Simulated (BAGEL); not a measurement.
# B3LYP/6-31G(d) (density fitting with qzvpp-jkfit, spherical functions) run of CH3Cl (chloromethane)

What is the energy change on altering one bond length of CH3Cl (chloromethane) at B3LYP/6-31G* (density fitting with qzvpp-jkfit, spherical functions)? 

The calculation is run with BAGEL 1.2.2.

5 further runs of the same task are left out: 1 that didn't finish, 4 set aside as unsound or not needed. Runs told in other sessions of the task aren't counted.

**Experimental background.**

NIST CCCBDB quotes, for the gas: dipole moment 1.87 D.

The runs below are set against these values where they give the same quantity.

## 1. The structure to begin with

CH3Cl: 5 atoms, total charge 0, spin state singlet. As SMILES, `CCl`. The coordinates come from a PBE0-D4/def2-TZVP relaxation.

Bond lengths: C1–Cl2 1.773 Å, C1–H3 1.087 Å, C1–H4 1.088 Å, C1–H5 1.088 Å. Angles: Cl2–C1–H3 108.7°, Cl2–C1–H4 108.7°, Cl2–C1–H5 108.6°, H3–C1–H4 110.3°, H3–C1–H5 110.3°, H4–C1–H5 110.3°.

## 2. A single-point energy at B3LYP/6-31G(d) (density fitting with qzvpp-jkfit, spherical functions)

The input, calc.json:

```json
{ "bagel" : [

{
  "title" : "molecule",
  "basis" : "6-31gs.json",
  "df_basis" : "qzvpp-jkfit",
  "angstrom" : "true",
  "geometry" : [
    { "atom" : "C", "xyz" : [      -0.120900,       0.010000,       0.051300 ] },
    { "atom" : "Cl", "xyz" : [       1.469400,      -0.290800,      -0.672500 ] },
    { "atom" : "H", "xyz" : [      -0.284800,      -0.715400,       0.844700 ] },
    { "atom" : "H", "xyz" : [      -0.880000,      -0.097100,      -0.720100 ] },
    { "atom" : "H", "xyz" : [      -0.133800,       1.019700,       0.455100 ] }
  ]
},

{
  "title" : "ks",
  "xc_func" : "b3lyp"
},

{
  "title" : "print",
  "file" : "orbitals.molden",
  "orbitals" : "true"
}

]}
```

The basis set 6-31G* is read from a file made from the Basis Set Exchange's data (not shown).

On the command line:

```console
$ BAGEL_NUM_THREADS=1 BAGEL calc.json > calc.out
```

Standard output:

```text
* using 1 threads per process

  ===============================================================
  ===============================================================

  *** Geometry ***

  { "atom" : "C", "xyz" : [     -0.228468,      0.018897,      0.096943 ] },
  { "atom" : "Cl", "xyz" : [      2.776764,     -0.549532,     -1.270841 ] },
  { "atom" : "H", "xyz" : [     -0.538194,     -1.351910,      1.596252 ] },
  { "atom" : "H", "xyz" : [     -1.662959,     -0.183492,     -1.360792 ] },
  { "atom" : "H", "xyz" : [     -0.252845,      1.926954,      0.860014 ] },

  Number of auxiliary basis functions:      257

  Since a DF basis is specified, we compute 2- and 3-index integrals:
    o Being stored without compression. Storage requirement is 0.003 GB

  Number of basis functions:       38
  Number of electrons      :       26

    * METHOD: MOLECULE                             0.08

  *** Kohn-Sham DFT ***

    * Removing 7370 points whose weight is below 1.00e-10
    * Grid points: 67160

  === Nuclear Repulsion ===
    51.5382871537

       - DIIS with orbital gradients will be used.

  === KS iteration (b3lyp / 6-31gs.json) ===
      0       -474.82311475          0.16418464           0.14
      1       -478.40591963          0.22218966           0.11
      2       -474.39735642          0.15507371           0.10
      3       -486.98859855          0.16866526           0.10
      4       -492.04073988          0.14160341           0.10
      5       -496.55164835          0.11753494           0.10
      6       -494.58367484          0.13629773           0.10
      7       -496.37142658          0.11214299           0.10
      8       -497.50209659          0.15626595           0.10
      9       -499.65332711          0.04800123           0.10
     10       -500.09269914          0.00920813           0.10
     11       -500.10069090          0.00446228           0.10
     12       -500.10398754          0.00061657           0.10
     13       -500.10407831          0.00009310           0.10
     14       -500.10407938          0.00002052           0.10
     15       -500.10407949          0.00000261           0.10
     16       -500.10407949          0.00000073           0.10
     17       -500.10407949          0.00000019           0.10
     18       -500.10407949          0.00000007           0.10
     19       -500.10407949          0.00000001           0.10
     20       -500.10407949          0.00000000           0.10
    * SCF iteration converged.

    * Permanent dipole moment:
           (    0.709567,    -0.134233,    -0.322942) a.u.

    * METHOD: KS                                   2.42

    * METHOD: PRINT                                0.01

  ===============================================================
```

It took 2.6 s on 1 thread of Arm Neoverse N1, shared host.

## 3. The distorted shape at the same level

The input, dft.json:

```json
{ "bagel": [

{
  "title": "molecule",
  "basis": "6-31gs.json",
  "df_basis": "qzvpp-jkfit",
  "angstrom": "true",
  "geometry": [
    { "atom": "C", "xyz": [   -0.038947,    0.372715,   -0.345416 ] },
    { "atom": "Cl", "xyz": [    1.551353,    0.071915,   -1.069216 ] },
    { "atom": "H", "xyz": [   -0.284800,   -0.715400,    0.844700 ] },
    { "atom": "H", "xyz": [   -0.798047,    0.265615,   -1.116816 ] },
    { "atom": "H", "xyz": [   -0.051847,    1.382415,    0.058384 ] }
  ]
},
{
  "title": "ks",
  "xc_func": "b3lyp"
},
{
  "title": "print",
  "file": "orbitals.molden",
  "orbitals": "true"
}

]}
```

The basis set 6-31G* is read from a file made from the Basis Set Exchange's data (not shown).

On the command line:

```console
$ BAGEL_NUM_THREADS=1 BAGEL dft.json > dft.out
```

Standard output:

```text
* using 1 threads per process

  ===============================================================
  ===============================================================

  *** Geometry ***

  { "atom" : "C", "xyz" : [     -0.073599,      0.704329,     -0.652742 ] },
  { "atom" : "Cl", "xyz" : [      2.931632,      0.135900,     -2.020525 ] },
  { "atom" : "H", "xyz" : [     -0.538194,     -1.351910,      1.596252 ] },
  { "atom" : "H", "xyz" : [     -1.508090,      0.501940,     -2.110476 ] },
  { "atom" : "H", "xyz" : [     -0.097977,      2.612386,      0.110330 ] },

  Number of auxiliary basis functions:      257

  Since a DF basis is specified, we compute 2- and 3-index integrals:
    o Being stored without compression. Storage requirement is 0.003 GB

  Number of basis functions:       38
  Number of electrons      :       26

    * METHOD: MOLECULE                             0.08

  *** Kohn-Sham DFT ***

    * Removing 6778 points whose weight is below 1.00e-10
    * Grid points: 67752

  === Nuclear Repulsion ===
    49.8780943074

       - DIIS with orbital gradients will be used.

  === KS iteration (b3lyp / 6-31gs.json) ===
      0       -475.18178183          0.15184081           0.14
      1       -479.49274317          0.21445372           0.12
      2       -474.99533244          0.15233149           0.10
      3       -487.57978820          0.16712317           0.10
      4       -492.33623944          0.13761890           0.10
      5       -494.88403826          0.12889565           0.10
      6       -494.10852108          0.13238539           0.10
      7       -499.15637803          0.07526610           0.10
      8       -498.92684978          0.08160021           0.10
      9       -500.02818786          0.00296162           0.10
     10       -500.02916197          0.00154744           0.10
     11       -500.02950490          0.00014955           0.10
     12       -500.02950865          0.00004029           0.10
     13       -500.02950884          0.00002491           0.10
     14       -500.02950896          0.00000273           0.10
     15       -500.02950896          0.00000112           0.10
     16       -500.02950896          0.00000043           0.10
     17       -500.02950896          0.00000005           0.10
     18       -500.02950896          0.00000001           0.10
    * SCF iteration converged.

    * Permanent dipole moment:
           (    0.586584,    -0.244844,    -0.139745) a.u.

    * METHOD: KS                                   2.23

    * METHOD: PRINT                                0.01

  ===============================================================
```

It took 2.5 s on 1 thread of Arm Neoverse N1, shared host.

## 4. Outcome

At B3LYP/6-31G* (density fitting with qzvpp-jkfit, spherical functions):

| quantity | value |
| --- | --- |
| first shape: total energy | -500.10408 Eh |
| first shape: dipole moment | 2.01 D |
| first shape: HOMO energy | -8.05 eV |
| first shape: LUMO energy | 0.98 eV |
| first shape: HOMO–LUMO gap | 9.03 eV |
| distorted shape: total energy | -500.02951 Eh |
| distorted shape: dipole moment | 1.65 D |
| distorted shape: HOMO energy | -7.83 eV |
| distorted shape: LUMO energy | -0.69 eV |
| distorted shape: HOMO–LUMO gap | 7.14 eV |
| energy change with the C1–H3 bond stretched from 1.087 to 1.631 Å | 2.029 eV |

With the C1–H3 bond stretched from 1.087 to 1.631 Å the energy rises by 2.03 eV (47 kcal/mol). The first shape isn't relaxed at this level, so the change isn't measured from a minimum. The measured dipole moment is 1.87 D (NIST CCCBDB); the computed value is 0.14 D (8 %) too high.
